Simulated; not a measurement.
We consider zinc-blende AgI (metastable phase), described by r²SCAN-D4 (plane waves, PAW).

Run with plane-wave cutoff 560 eV, 10×10×10 k mesh, Fermi–Dirac smearing 0.01 eV, no spin polarisation, scalar-relativistic PAW data made under PBE.

Energies at three volumes about the minimum:

| V (Å³/atom) | E − E_lowest (meV/atom) |
|---|---|
| 34.231 | 1.39 |
| 34.930 | 0.00 |
| 35.629 | 1.32 |

Fit a parabola by hand: where is the minimum, what lattice constant follows, and what is the bulk modulus?

Slopes: (0.00 − 1.39)/(34.930 − 34.231) = -1.989 and (1.32 − 0.00)/(35.629 − 34.930) = 1.888 meV/Å³. Curvature E″ = 2 × (1.888 − (-1.989))/(35.629 − 34.231) = 5.546 meV/Å⁶. From the middle of the first interval, the slope vanishes at V0 = 34.5805 − (-1.989)/5.546 = 34.939 Å³/atom. B = V0 E″ = 34.939 × 5.546 meV/Å³ × 0.1602 GPa per meV/Å³ = 31.0 GPa. With 8 atoms in the cube, a = (8 × 34.939)^(1/3) = 6.538 Å. The full Birch–Murnaghan fit to all volumes gives V0 = 34.925 Å³/atom and B0 = 31.0 GPa.

Measured, for comparison: lattice constant a 6.499 Å (temperature not stated, no zero-point or thermal correction; as tabulated in Jana et al. (2018), arXiv:1803.03840).
